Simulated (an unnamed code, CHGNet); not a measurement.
**Ladder of methods for the equilibrium volume per atom of rhombohedral A7 Sb**

Reference value: 29.68 Å³/atom (measured, copied from a table, unchecked, extrapolated to 0 K and zero-point effects removed; as tabulated in Lejaeghere et al. (2013), arXiv:1204.2733).

```tsv
level (code)	value (Å³/atom)	error (%)
CHGNet 0.3.0	30.28	+2.0
LDA (unnamed code)	29.13	-1.9
PBE (unnamed code)	31.86	+7.3
PBE+SOC (unnamed code)	31.98	+7.7
PBEsol (unnamed code)	29.79	+0.4
PBE-D3(BJ) (unnamed code)	29.77	+0.3
rVV10 (unnamed code)	33.03	+11.3
r²SCAN (unnamed code)	31.58	+6.4
r²SCAN+SOC (unnamed code)	31.66	+6.7
r²SCAN+rVV10 (unnamed code)	30.67	+3.3
HSE06 (unnamed code)	31.14	+4.9
```

Once the reference is moved by up to 2.0 % (a margin picked here for doubts on the reference and the settings) and values within 0.3 % count as equal, the nearest can be PBE-D3(BJ) (+0.3 %), PBEsol (+0.4 %), LDA (-1.9 %) or CHGNet 0.3.0 (+2.0 %). Farthest off among them: rVV10 (+11.3 %).

LDA: LDA has no dispersion term either, though it tends to give short spacings of layers, chains or molecules. PBE, PBE+SOC, rVV10, r²SCAN, r²SCAN+SOC: for a layered or molecular solid the relaxed cell lies over 5 % above the published volume, where the minimum can be shallow. PBE, PBE+SOC, PBEsol, r²SCAN, r²SCAN+SOC, HSE06: the cell comes from a level without a dispersion term, which matters for the spacing of layers, chains or molecules. HSE06: exact exchange on metals is sensitive to the k mesh and can open a false gap. HSE06: the run warned that the count of filled bands differs between k points. Cutoffs and k meshes differ between the levels. The unnamed code's density-functional and Hartree–Fock values are scalar-relativistic unless marked +SOC, with PAW data made under PBE.

CHGNet 0.3.0: the cell relaxed almost to simple cubic, with the A7 distortion nearly gone, so its closeness in volume doesn't mean that it describes A7 Sb well. Machine-learned potentials are trained on DFT data: a solid inside that data is no test of them.

Differences are worked out from the printed values.

The unnamed code is a first-principles code.
